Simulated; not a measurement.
**B2H (doublet): one geometry, many settings at a displaced geometry (v1)**

Aim: run B2H (doublet) at one geometry under a spread of methods and options, and see what each costs and gives.

Computed with an electronic-structure code, Gaussian basis. Level: the settings change from run to run.

17 further runs of the same task are left out: 1 for a mislabelled method, 5 that didn't finish, 11 set aside as unsound or not needed.

## 1. The system

The geometry is a PBE0/def2-TZVP stationary point (not a proven minimum) with its atoms shifted at random (size 0.040 Å).

3 atoms, charge 0, spin multiplicity 2.

Atoms are counted from 1 here; the program's logs count them from 0.

Bond lengths: B1–B2 1.534 Å, B1–H3 1.125 Å. Angles: B2–B1–H3 177.1°.

## 2. MP2 on UHF/cc-pVDZ

in.yaml reads:

```yaml
crystal:
  periodic: [false, false, false]
  atoms:
    - {symbol: B, position_ang: [-0.015433, -0.009008, 0.136729]}
    - {symbol: B, position_ang: [-0.016266, -0.025151, -1.397136]}
    - {symbol: H, position_ang: [0.031698, 0.034159, 1.260407]}
basis:
  gaussian: {orbitals: cc-pVDZ}
magnetization: {spin_polarized: true, initial_magnetization: 1}
correlation: {method: mp2, electrons: outside_noble_gas}
```

Started as:

```console
$ dft run in.yaml --threads 1 --pin off --events-out ev --progress --plain --max-ram 2393MiB
```

What it wrote:

```text
Functional definition: HF
  name "HF"
  cite "Fock, Z. Phys. 61, 126 (1930) doi:10.1007/BF01340294"
  parent pbe
  exchange = exact_x
  correlation = 0
308 factors; integrals over basis functions are off by at most 1.3e-3 eV
mean field evaluation 1: about -1352.0679 eV, gradient 8.4e0 eV
mean field evaluation 2: about -1352.0685 eV, gradient 8.4e0 eV
mean field evaluation 4: about -1352.9043 eV, gradient 8.8e-1 eV
mean field evaluation 8: about -1352.9326 eV, gradient 1.8e-1 eV
mean field evaluation 16: about -1354.2275 eV, gradient 1.9e-2 eV
mean field evaluation 32: about -1354.2275 eV, gradient 2.2e-3 eV
mean field evaluation 64: about -1354.0840 eV, gradient 3.8e-1 eV
mean field evaluation 96: about -1354.2255 eV, gradient 1.5e-2 eV
mean field evaluation 128: about -1354.2272 eV, gradient 4.3e-2 eV
mean field evaluation 160: about -1353.4705 eV, gradient 4.7e0 eV
mean field evaluation 192: about -1353.4930 eV, gradient 8.9e-1 eV
mean field evaluation 224: about -1354.2034 eV, gradient 1.7e0 eV
mean field evaluation 256: about -1354.2065 eV, gradient 1.6e0 eV
mean field evaluation 288: about -1352.9319 eV, gradient 7.8e-3 eV
mean field -1354.22750992 eV, -49.7669430610 hartree, gradient 2.2e-6 eV, S^2 1.760182; 18 other end points of the search recorded, 0 dependent functions left out
2 core orbitals not correlated: weight in the atoms' cores, before any rotation towards them, 1.000 or more for the frozen orbitals, at most 0.000 for the correlated occupied ones
reference -1354.22750992 eV, -49.7669430610 hartree; 4, 3 occupied and 27, 28 virtual orbitals, 308 factors
second order -2.69177000 eV of doubles, -0.00000000 eV of singles
Total energy: -1356.91927992 eV, -49.8658637840 hartree
```

Wall time 0.93 s (1 thread of Arm Neoverse V2, shared host).

From the report: ⟨S²⟩ of the determinant 1.760 (pure doublet: 0.75). The determinant is far from a pure spin state, so its energy mixes those of several spin states (harmless only where they are near-degenerate, as at dissociation).

## 3. BCCD(T) on ROHF/STO-3G

in.yaml reads:

```yaml
crystal:
  periodic: [false, false, false]
  atoms:
    - {symbol: B, position_ang: [-0.015433, -0.009008, 0.136729]}
    - {symbol: B, position_ang: [-0.016266, -0.025151, -1.397136]}
    - {symbol: H, position_ang: [0.031698, 0.034159, 1.260407]}
basis:
  gaussian: {orbitals: STO-3G, fitting: {mean_field: def2-universal-jkfit}}
magnetization: {spin_polarized: false, initial_magnetization: 1}
correlation: {method: bccd_t, electrons: outside_noble_gas}
```

Same command.

What it wrote, cut to the lines that bear on the results:

```text
Functional definition: HF
  name "HF"
  cite "Fock, Z. Phys. 61, 126 (1930) doi:10.1007/BF01340294"
  parent pbe
[...]
168 factors; integrals over basis functions are off by at most 3.1e-3 eV
[...]
mean field -1333.95150863 eV, -49.0218137572 hartree, gradient 2.5e-6 eV, S^2 0.750000; 18 other end points of the search recorded, 0 dependent functions left out
[...]
determinant -1333.95150863 eV, -49.0218137572 hartree, with singles and doubles -1336.78562297 eV, -49.1259655382 hartree
determinant -1333.95002518 eV, -49.0217592416 hartree, with singles and doubles -1336.78353395 eV, -49.1258887683 hartree
determinant -1333.58378437 eV, -49.0083001401 hartree, with singles and doubles -1335.84956708 eV, -49.0915661189 hartree
determinant -1333.58365860 eV, -49.0082955183 hartree, with singles and doubles -1335.85332382 eV, -49.0917041766 hartree
[...]
determinant -1333.95150863 eV, -49.0218137572 hartree, with singles and doubles -1336.79804637 eV, -49.1264220899 hartree
determinant -1333.95002518 eV, -49.0217592416 hartree, with singles and doubles -1336.79592184 eV, -49.1263440147 hartree
determinant -1333.29731836 eV, -48.9977727085 hartree, with singles and doubles -1336.79236012 eV, -49.1262131240 hartree
unrestricted determinant -1335.20685305 eV, -49.0679468137 hartree, S^2 1.7531
2 core orbitals not correlated: weight in the atoms' cores, before any rotation towards them, 1.000 or more for the frozen orbitals, at most 0.000 for the correlated occupied ones
reference -1333.95150863 eV, -49.0218137572 hartree; 4, 3 occupied and 5, 6 virtual orbitals, 168 factors
second order -1.88299750 eV of doubles, -0.02566892 eV of singles
cycle   1  -2.85260446 eV  change   -6.1e-3 eV  update   8.4e-3
[...]
cycle  14  -2.84516389 eV  change    2.0e-6 eV  update   6.3e-6
perturbative correction -0.03991946 eV, -0.0014670132 hartree
Total energy: -1336.83659198 eV, -49.1278386149 hartree
```

Wall time 0.84 s (1 thread of Arm Neoverse V2, shared host).

From the report: correlation -2.8851 eV; largest double amplitude 0.23.

## 4. CCSDT(Q)/B on UHF/6-31G

in.yaml reads:

```yaml
crystal:
  periodic: [false, false, false]
  atoms:
    - {symbol: B, position_ang: [-0.015433, -0.009008, 0.136729]}
    - {symbol: B, position_ang: [-0.016266, -0.025151, -1.397136]}
    - {symbol: H, position_ang: [0.031698, 0.034159, 1.260407]}
basis:
  gaussian: {orbitals: 6-31G}
magnetization: {spin_polarized: true, initial_magnetization: 1}
correlation: {method: ccsdt_q_b, electrons: outside_noble_gas}
accuracy: high
```

The command is unchanged.

What it wrote, cut to the lines that bear on the results:

```text
Functional definition: HF
  name "HF"
  cite "Fock, Z. Phys. 61, 126 (1930) doi:10.1007/BF01340294"
  parent pbe
[...]
454 factors; integrals over basis functions are off by at most 3.0e-9 eV
[...]
mean field -1353.55481329 eV, -49.7422219162 hartree, gradient 4.0e-8 eV, S^2 1.751827; 24 other end points of the search recorded, 0 dependent functions left out
determinant -1353.55481329 eV, -49.7422219162 hartree, with singles and doubles -1356.07612274 eV, -49.8348783292 hartree
determinant -1353.55239001 eV, -49.7421328621 hartree, with singles and doubles -1356.07548965 eV, -49.8348550636 hartree
determinant -1353.41349919 eV, -49.7370287186 hartree, with singles and doubles -1356.09695029 eV, -49.8356437278 hartree
determinant -1352.83965321 eV, -49.7159402679 hartree, with singles and doubles -1355.39363503 eV, -49.8097973684 hartree
determinant -1352.83745491 eV, -49.7158594819 hartree, with singles and doubles -1355.39189080 eV, -49.8097332693 hartree
[...]
determinant -1350.82556620 eV, -49.6419239356 hartree, with singles and doubles -1354.05190715 eV, -49.7604897784 hartree
determinant -1350.82229170 eV, -49.6418035996 hartree, with singles and doubles -1354.03588735 eV, -49.7599010615 hartree
2 core orbitals not correlated: weight in the atoms' cores, before any rotation towards them, 1.000 or more for the frozen orbitals, at most 0.000 for the correlated occupied ones
reference -1353.55481329 eV, -49.7422219162 hartree; 4, 3 occupied and 14, 15 virtual orbitals, 454 factors
second order -1.69387926 eV of doubles, -0.00000000 eV of singles
cycle   1  -2.08266922 eV  change   -3.9e-1 eV  update   6.9e-2
[...]
perturbative correction -0.02931986 eV, -0.0010774851 hartree
the amplitudes ended above the screening CCSD energy; trying again from the screening CCSD amplitudes
[...]
cycle  53  -3.28532592 eV  change  -2.1e-10 eV  update  5.4e-10
WARN: the amplitudes ended 0.656 eV above the screening CCSD of this reference; a lower solution may exist
WARN: these amplitudes may be one of several solutions (largest doubles amplitude 0.92, level shift 0.00 eV)
Total energy: -1355.63636537 eV, -49.8187175439 hartree
```

Wall time 9 s (1 thread of Arm Neoverse V2, shared host).

From the report: ⟨S²⟩ of the determinant 1.752 (pure doublet: 0.75); correlation -2.0816 eV; T1 0.037; largest double amplitude 0.92. The determinant is far from a pure spin state, so its energy mixes those of several spin states (harmless only where they are near-degenerate, as at dissociation). The report flags that the cluster equations may have other roots.

## 5. CCSDT(Q) on UHF/cc-pVDZ

in.yaml, as its differences from that of step 4:

```diff
@@ -7,5 +7,6 @@
 basis:
-  gaussian: {orbitals: 6-31G}
+  gaussian: {orbitals: cc-pVDZ}
 magnetization: {spin_polarized: true, initial_magnetization: 1}
-correlation: {method: ccsdt_q_b, electrons: outside_noble_gas}
-accuracy: high
+correlation: {method: ccsdt_q, electrons: valence}
+scf: {lower_state_search: light}
+output: {forces: true}
```

Launched as before.

What it wrote, cut to the lines that bear on the results:

```text
Functional definition: HF
  name "HF"
  cite "Fock, Z. Phys. 61, 126 (1930) doi:10.1007/BF01340294"
  parent pbe
[...]
562 factors; integrals over basis functions are off by at most 2.1e-7 eV
[...]
mean field -1354.22751657 eV, -49.7669433054 hartree, gradient 2.2e-6 eV, S^2 1.760182; 21 other end points of the search recorded, 0 dependent functions left out
determinant -1354.22751657 eV, -49.7669433054 hartree, with singles and doubles -1357.79709745 eV, -49.8981229834 hartree
determinant -1354.22553865 eV, -49.7668706183 hartree, with singles and doubles -1357.79606792 eV, -49.8980851487 hartree
determinant -1354.08789178 eV, -49.7618121891 hartree, with singles and doubles -1357.76520179 eV, -49.8969508395 hartree
determinant -1353.35456496 eV, -49.7348629256 hartree, with singles and doubles -1357.15642312 eV, -49.8745786360 hartree
determinant -1353.35243936 eV, -49.7347848111 hartree, with singles and doubles -1357.15432780 eV, -49.8745016342 hartree
[...]
reference -1354.08789178 eV, -49.7618121891 hartree; 4, 3 occupied and 27, 28 virtual orbitals, 562 factors
second order -2.72947977 eV of doubles, -0.00000000 eV of singles
cycle   1  -3.27168042 eV  change   -5.4e-1 eV  update   7.0e-2
[...]
cycle  36  -4.40691506 eV  change    2.0e-8 eV  update   1.8e-7
perturbative correction -0.13969546 eV, -0.0051337136 hartree
WARN: in the space of 8 natural orbitals, full CI finds another state of this spin 0.253 eV below this run's state, or below the method's energy where it doesn't find this run's state
WARN: the results are in doubt because among natural orbitals full CI differs from the method by +1.507 eV
[...]
Total energy: -1358.63450230 eV, -49.9288970439 hartree
Atom 0 at    -0.015433    -0.009008     0.136729 Å, force     0.005817    -0.010278    -1.397591 eV/Å
Atom 1 at    -0.016266    -0.025151    -1.397136 Å, force    -0.040131    -0.034289    -0.713952 eV/Å
Atom 2 at     0.031698     0.034159     1.260407 Å, force     0.034313     0.044567     2.111542 eV/Å
Dipole moment:     0.000361     0.001704     0.143769 e Å
In doubt: among natural orbitals full CI differs from the method by +1.507 eV
```

Run time: 54 s. Hardware: 1 thread of Arm Neoverse V2, shared host; peak memory 0.5 GiB.

From the report: ⟨S²⟩ of the determinant 1.764 (pure doublet: 0.75); correlation -4.5466 eV; T1 0.038; largest double amplitude 0.84. The determinant is far from a pure spin state, so its energy mixes those of several spin states (harmless only where they are near-degenerate, as at dissociation). The program marks this result as in doubt; its last lines say why.

## 6. All runs side by side

Where basis and cores are those of an earlier FCI/6-31G run (-1355.6325 eV), and the state is the same kind, the miss against it is given. † marks a result that the program doubts.

```tsv
level	correlated	functions	energy (eV)	from FCI (meV)	time
MP2 on UHF/cc-pVDZ	outside noble gas	33	-1356.9193		0.93 s
BCCD(T) on ROHF/STO-3G	outside noble gas	11	-1336.8366		0.84 s
CCSDT(Q)/B on UHF/6-31G †	outside noble gas	20	-1355.6364	-3.9	9 s
CCSDT(Q) on UHF/cc-pVDZ †	valence	33	-1358.6345		54 s
```

## 7. What came out

| quantity | value |
| --- | --- |
| runs | 4 |
| quickest | BCCD(T) on ROHF/STO-3G, 0.84 s |
| slowest | CCSDT(Q) on UHF/cc-pVDZ †, 54 s |

**Reading.** Total energies in different bases, with other cores or another treatment of relativity can't be set against each other. CCSDT(Q) on UHF/cc-pVDZ † took 64 times as long as BCCD(T) on ROHF/STO-3G; the jobs differ in more than the method.
